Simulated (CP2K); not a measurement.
# PM3 run of SiS (SMILES [Si-]#[S+])

Aim: the energy change on altering one bond length of SiS at PM3, from 2 runs. 

Program for the calculation: CP2K 2026.2.

13 further runs of the same task are left out: 10 that didn't finish, 3 set aside as unsound or not needed.

**Measured values to compare with.**

From NIST CCCBDB, for the gas: dipole moment 1.73 D.

How close the calculation comes is told below.

### Step 1. The molecule

SiS: 2 atoms, total charge 0, spin state singlet. SMILES: `[Si-]#[S+]`. Geometry: the measured bond length.

Bond lengths: Si1–S2 1.929 Å.

### Step 2. The energy at PM3

File mol.inp:

```
&global
    project mol
    run_type ENERGY
    print_level MEDIUM
&end global

&force_eval
    method Quickstep
    &dft
        &qs
            method PM3
            eps_default 1.0E-10
            &se
                &coulomb
                    cutoff [angstrom] 50
                    rc_range [angstrom] 0
                &end coulomb
                &exchange
                    cutoff [angstrom] 50
                    rc_range [angstrom] 0
                &end exchange
            &end se
        &end qs
        ! isolated system
        &poisson
            periodic NONE
            poisson_solver ANALYTIC
        &end poisson
        &scf
            scf_guess ATOMIC
            eps_scf 1.0E-07
            max_scf 50
            &ot
                minimizer DIIS
                preconditioner FULL_ALL
            &end ot
            &outer_scf
                eps_scf 1.0E-07
                max_scf 10
            &end outer_scf
        &end scf
        ! extra output
        &print
            &moments
                periodic F
                reference COM
                max_moment 1
            &end moments
            &mo_cubes
                nlumo 5
                nhomo -1
                write_cube F
            &end mo_cubes
            &hirshfeld OFF
            &end hirshfeld
        &end print
    &end dft
    ! structure
    &subsys
        ! vacuum box
        &cell
            abc 16 16 17.9
            periodic NONE
        &end cell
        &coord
            SCALED T
            Si   0.50000000   0.50000000   0.44610835
            S    0.50000000   0.50000000   0.55389165
        &end coord
    &end subsys
&end force_eval
```

Started as:

```bash
OMP_NUM_THREADS=1 cp2k.psmp -i mol.inp > mol.out 2>&1
```

Output:

```text
CP2K| version string:                                       CP2K version 2026.2
[...]
 GLOBAL| Method name                                                        CP2K
[...]
 GLOBAL| Run type                                                         ENERGY
[...]
                             - Atoms:                                          2
[...]
                             - Spherical basis functions:                      8
[...]
 Number of electrons:                                                         10
[...]
     1 OT DIIS     0.15E+00    0.0     0.22840822        -8.9329045399 -8.93E+00
[...]
    19 OT DIIS     0.15E+00    0.0     0.00000003        -9.4472806635 -7.11E-14
  *** SCF run converged in    19 steps ***
  Core-core repulsion energy [eV]:                            120.91372550650871
  Core Hamiltonian energy [eV]:                              -396.31004189402529
  Two-electron integral energy [eV]:                           36.64547170446139
  Electronic energy [eV]:                                    -377.98730604179457
  Total energy [eV]:                                         -257.07358053528588
  Atomic reference energy [eV]:                               258.82156467947249
  Heat of formation [kcal/mol]:                                40.30947516012824
[...]
 SE_DIPOLE| Moment [Debye]         -0.00000010       0.00000004       1.77890528
 SE_DIPOLE| Derivative [a.u.]       0.00000000       0.00000000       0.00000000
 *** WARNING in qs_scf_post_se.F:140 :: Printing of MO cube files not ***
 *** implemented for Semi-Empirical method.                           ***
 ENERGY| Total FORCE_EVAL ( QS ) energy [hartree]             -9.447280663506083
[...]
```

Run time: 0.38 s. Hardware: 1 thread of Arm Neoverse V1, shared host.

### Step 3. The distorted shape

File job.inp:

```
&FORCE_EVAL
  METHOD Quickstep
  &DFT
    &QS
      METHOD PM3
      EPS_DEFAULT 1.0E-10
      &SE
        &COULOMB
          CUTOFF [angstrom] 50
          RC_RANGE [angstrom] 0
        &END COULOMB
        &EXCHANGE
          CUTOFF [angstrom] 50
          RC_RANGE [angstrom] 0
        &END EXCHANGE
      &END SE
    &END QS
    &POISSON
      PERIODIC NONE
      POISSON_SOLVER ANALYTIC
    &END POISSON
    &SCF
      SCF_GUESS ATOMIC
      EPS_SCF 1.0E-07
      MAX_SCF 50
      &OT
        MINIMIZER DIIS
        PRECONDITIONER FULL_ALL
      &END OT
      &OUTER_SCF
        EPS_SCF 1.0E-07
        MAX_SCF 10
      &END OUTER_SCF
    &END SCF
    &PRINT
      &MOMENTS
        PERIODIC F
        REFERENCE COM
        MAX_MOMENT 1
      &END MOMENTS
      &MO_CUBES
        NLUMO 5
        NHOMO -1
        WRITE_CUBE F
      &END MO_CUBES
      &HIRSHFELD OFF
      &END HIRSHFELD
    &END PRINT
  &END DFT
  &SUBSYS
    &CELL
      ABC 16 16 19.5
      PERIODIC NONE
    &END CELL
    &COORD
      SCALED T
      Si   0.50000000   0.50000000   0.41095385
      S    0.50000000   0.50000000   0.58904615
    &END COORD
  &END SUBSYS
&END FORCE_EVAL

&GLOBAL
  PROJECT_NAME job
  RUN_TYPE ENERGY
  PRINT_LEVEL MEDIUM
&END GLOBAL
```

Started as:

```bash
OMP_NUM_THREADS=1 cp2k.psmp job.inp > job.out
```

Output:

```text
CP2K| version string:                                       CP2K version 2026.2
[...]
 GLOBAL| Method name                                                        CP2K
[...]
 GLOBAL| Run type                                                         ENERGY
[...]
                             - Atoms:                                          2
[...]
                             - Spherical basis functions:                      8
[...]
 Number of electrons:                                                         10
[...]
     1 OT DIIS     0.15E+00    0.0     0.19873344        -8.8370192424 -8.84E+00
[...]
    41 OT DIIS     0.15E+00    0.0     0.00000007        -9.1585748015 -7.67E-13
  *** SCF run converged in    41 steps ***
  Core-core repulsion energy [eV]:                             83.82236191348312
  Core Hamiltonian energy [eV]:                              -393.11085718271266
  Two-electron integral energy [eV]:                          120.14200153439403
  Electronic energy [eV]:                                    -333.03985641551566
  Total energy [eV]:                                         -249.21749450203248
  Atomic reference energy [eV]:                               258.82156467947249
  Heat of formation [kcal/mol]:                               221.47513725520366
[...]
 SE_DIPOLE| Moment [Debye]         -0.00000030       0.00000066      10.25776340
 SE_DIPOLE| Derivative [a.u.]       0.00000000       0.00000000       0.00000000
 *** WARNING in qs_scf_post_se.F:140 :: Printing of MO cube files not ***
 *** implemented for Semi-Empirical method.                           ***
 ENERGY| Total FORCE_EVAL ( QS ) energy [hartree]             -9.158574801479130
[...]
```

Run time: 0.54 s. Hardware: 1 thread of Arm Neoverse V1, shared host.

### Step 4. Outcome

Level: PM3.

| quantity | value |
| --- | --- |
| first shape: total energy | -9.44728 Eh |
| first shape: dipole moment | 1.78 D |
| first shape: heat of formation | 40.3 kcal/mol |
| distorted shape: total energy | -9.15857 Eh |
| distorted shape: dipole moment | 10.26 D |
| distorted shape: heat of formation | 221.5 kcal/mol |
| energy change with the Si1–S2 bond stretched from 1.929 to 3.473 Å | 7.856 eV |

**Reading.** One bond (distorted shape) is far stretched, which a spin-restricted single reference describes badly. With the Si1–S2 bond stretched from 1.929 to 3.473 Å the energy rises by 7.86 eV (181 kcal/mol). The first shape isn't relaxed at this level, so the change isn't measured from a minimum. A restricted reference can't describe the breaking bond well at this length. The measured dipole moment is 1.73 D (NIST CCCBDB); the computed value is 0.05 D (2.8 %) too high.
